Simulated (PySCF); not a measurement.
# B2PLYP/STO-3G run of CHF (SMILES [CH]F)

What is the vertical ionisation energy of CHF at B2PLYP/STO-3G? The job is set up through a Python script.

Program for the calculation: PySCF 2.14.0.

22 further runs of the same task are left out: 10 that didn't finish, 12 set aside as unsound or not needed.

### 1 The structure to begin with

CHF: 3 atoms, total charge 0, spin state singlet. SMILES: `[CH]F`. The coordinates come from a GFN2-xTB relaxation.

Bond lengths: C1–F2 1.316 Å, C1–H3 1.069 Å. Angles: F2–C1–H3 121.3°.

### 2 A single-point energy at B2PLYP/STO-3G

start.xyz reads:

```xyz
3

C     -0.128130    -0.359190    -0.106370
F      0.969610    -0.011280     0.530170
H     -0.841470     0.370470    -0.423800
```

job.py reads:

```python
from pyscf import gto, dft, mp

molecule = gto.M(
    atom='start.xyz',
    verbose=4,
    max_memory=1860,
    basis='sto-3g',
)

ks = dft.RKS(molecule)
ks.xc = '0.53*HF + 0.47*B88, 0.73*LYP'
ks.grids.level = 5
ks.conv_tol = 1e-10
ks.kernel()
if not ks.converged:
    ks = ks.newton().run(ks.mo_coeff, ks.mo_occ)

pt = mp.MP2(ks, frozen=2).run()
e_tot = ks.e_tot + 0.27 * pt.e_corr
print('PT2 part  %.8f' % (0.27 * pt.e_corr))
print('E(%s) = %.9f' % ('B2PLYP', e_tot))
```

On the command line:

```bash
$ OMP_NUM_THREADS=1 python job.py
```

The log of the run:

```text
PySCF version 2.14.0

[INPUT] num. atoms = 3
[INPUT] num. electrons = 16
[INPUT] charge = 0
[INPUT] spin (= nelec alpha-beta = 2S) = 0
[INPUT] symmetry False subgroup None
[INPUT] Mole.unit = angstrom
[INPUT] Symbol           X                Y                Z      unit          X                Y                Z       unit  Magmom
[INPUT]  1 C     -0.128130000000  -0.359190000000  -0.106370000000 AA   -0.242130608341  -0.678770726683  -0.201010167870 Bohr   0.0
[INPUT]  2 F      0.969610000000  -0.011280000000   0.530170000000 AA    1.832297347640  -0.021316110685   1.001876099461 Bohr   0.0
[INPUT]  3 H     -0.841470000000   0.370470000000  -0.423800000000 AA   -1.590147842038   0.700086837368  -0.800865931591 Bohr   0.0

nuclear repulsion = 26.9760243262819
number of shells = 7
number of NR pGTOs = 33
number of NR cGTOs = 11
basis = sto-3g
ecp = {}

******** <class 'pyscf.dft.rks.RKS'> ********
method = RKS
initial guess = minao
damping factor = 0
level_shift factor = 0
DIIS = <class 'pyscf.scf.diis.CDIIS'>
diis_start_cycle = 1
diis_space = 8
diis_damp = 0
SCF conv_tol = 1e-10
SCF conv_tol_grad = None
SCF max_cycles = 50
direct_scf = True
direct_scf_tol = 1e-13
XC library pyscf.dft.libxc version 7.0.0
    S. Lehtola, C. Steigemann, M. J.T. Oliveira, and M. A.L. Marques.,  SoftwareX 7, 1–5 (2018)
XC functionals = 0.53*HF + 0.47*B88, 0.73*LYP
    A. D. Becke.,  Phys. Rev. A 38, 3098 (1988)
    C. Lee, W. Yang, and R. G. Parr.,  Phys. Rev. B 37, 785 (1988)
    B. Miehlich, A. Savin, H. Stoll, and H. Preuss.,  Chem. Phys. Lett. 157, 200 (1989)
radial grids:
    Treutler-Ahlrichs [JCP 102, 346 (1995); DOI:10.1063/1.469408] (M4) radial grids

becke partition: Becke, JCP 88, 2547 (1988); DOI:10.1063/1.454033
pruning grids: <function nwchem_prune>
grids dens level: 5
symmetrized grids: False
atomic radii adjust function: <function treutler_atomic_radii_adjust>
small_rho_cutoff = 0
Set gradient conv threshold to 1e-05
Initial guess from minao.
tot grids = 110400
init E= -136.316483801243
  HOMO = -0.129365430955231  LUMO = -0.00667802347046242  gap/eV = 3.33849
cycle= 1 E= -136.220822856741  delta_E= 0.0957  |g|= 0.287  |ddm|= 2.19
  HOMO = -0.172105830088232  LUMO = 0.0898853074938397  gap/eV = 7.12914
cycle= 2 E= -136.225332041762  delta_E= -0.00451  |g|= 0.306  |ddm|= 0.741
  HOMO = -0.163030198460456  LUMO = 0.112749803775747  gap/eV = 7.50436
cycle= 3 E= -136.253884502168  delta_E= -0.0286  |g|= 0.0106  |ddm|= 0.333
  HOMO = -0.162256141074857  LUMO = 0.116912864268915  gap/eV = 7.59658
cycle= 4 E= -136.253993829712  delta_E= -0.000109  |g|= 0.00283  |ddm|= 0.0415
  HOMO = -0.162719351676593  LUMO = 0.116375011672585  gap/eV = 7.59454
cycle= 5 E= -136.254001276581  delta_E= -7.45e-06  |g|= 0.000675  |ddm|= 0.0117
  HOMO = -0.162642432256804  LUMO = 0.116503719935915  gap/eV = 7.59595
cycle= 6 E= -136.254001573171  delta_E= -2.97e-07  |g|= 8.32e-05  |ddm|= 0.00213
  HOMO = -0.1626695820746  LUMO = 0.116472823571202  gap/eV = 7.59585
cycle= 7 E= -136.254001577295  delta_E= -4.12e-09  |g|= 1.89e-05  |ddm|= 0.000182
  HOMO = -0.162668960743607  LUMO = 0.116472869870467  gap/eV = 7.59584
cycle= 8 E= -136.254001577501  delta_E= -2.05e-10  |g|= 1.08e-06  |ddm|= 5.03e-05
  HOMO = -0.162669104131022  LUMO = 0.1164729126682  gap/eV = 7.59584
cycle= 9 E= -136.254001577502  delta_E= -9.66e-13  |g|= 2.38e-07  |ddm|= 4.94e-06
  HOMO = -0.162669128415736  LUMO = 0.11647286127277  gap/eV = 7.59584
Extra cycle  E= -136.254001577502  delta_E= -5.68e-14  |g|= 1.2e-07  |ddm|= 4.9e-07
converged SCF energy = -136.254001577502

******** <class 'pyscf.mp.mp2.RMP2'> ********
nocc = 6, nmo = 9
frozen orbitals 2
E(RMP2) = -136.350484082847  E_corr = -0.0964825053456769
E(SCS-RMP2) = -136.355158070829  E_corr = -0.101156493327612
E_corr(same-spin) = -0.016872130485231
E_corr(oppo-spin) = -0.0796103748604459
PT2 part  -0.02605028
E(B2PLYP) = -136.280051854
```

It took 1.6 s on 1 thread of Arm Neoverse V1, shared host; peak memory 0.16 GiB.

### 3 The doublet cation

start.xyz is that of step 2.

calc.py reads:

```python
from pyscf import gto, dft, mp

mol = gto.Mole()
mol.atom = 'start.xyz'
mol.max_memory = 1860
mol.charge = 1
mol.verbose = 3
mol.spin = 1
mol.basis = 'sto-3g'
mol.build()

ks = dft.UKS(mol, xc='0.53*HF + 0.47*B88, 0.73*LYP')
ks.grids.level = 5
ks.conv_tol = 1e-10
ks.kernel()
if not ks.converged:
    ks = ks.newton().run(ks.mo_coeff, ks.mo_occ)

pt = mp.MP2(ks, frozen=2).run()
etot = ks.e_tot + 0.27 * pt.e_corr
print('PT2 part  %.8f' % (0.27 * pt.e_corr))
print(f'total energy: {etot:.8f} hartree')
```

On the command line:

```bash
$ OMP_NUM_THREADS=1 python calc.py
```

The log of the run:

```text
WARN: HOMO -0.129365430955228 >= LUMO -0.129365430955227

converged SCF energy = -135.990216799972  <S^2> = 0.7572212  2S+1 = 2.0072082
E(UMP2) = -136.122571872334  E_corr = -0.132355072362227
E(SCS-UMP2) = -136.121676626054  E_corr = -0.131459826081893
PT2 part  -0.03573587
total energy: -136.02595267 hartree
```

Run time: 2.6 s. Hardware: 1 thread of Arm Neoverse V1, shared host; peak memory 0.16 GiB.

### 4 Outcome

At B2PLYP/STO-3G, 2 core orbitals frozen:

```
                                                                quantity          value
                                               singlet CHF: total energy  -136.28005 Eh
                                   singlet CHF: dipole moment (SCF part)         1.59 D
                          singlet CHF: HOMO energy (SCF part's orbitals)       -4.43 eV
                          singlet CHF: LUMO energy (SCF part's orbitals)        3.17 eV
                        singlet CHF: HOMO–LUMO gap (SCF part's orbitals)        7.60 eV
                                            doublet cation: total energy  -136.02595 Eh
doublet cation: HOMO energy (SCF part's orbitals) (highest over α and β)      -19.52 eV
 doublet cation: LUMO energy (SCF part's orbitals) (lowest over α and β)      -10.32 eV
                                                    doublet cation: ⟨S²⟩          0.757
                      vertical ionisation energy (to the doublet cation)       6.914 eV
```

In words: Removing an electron at fixed nuclei costs 6.91 eV (667 kJ/mol). −ε(HOMO) before ionisation, 4.43 eV, is 2.49 eV below this ionisation energy. In a minimal basis such a difference can be off by several eV, whatever the method.
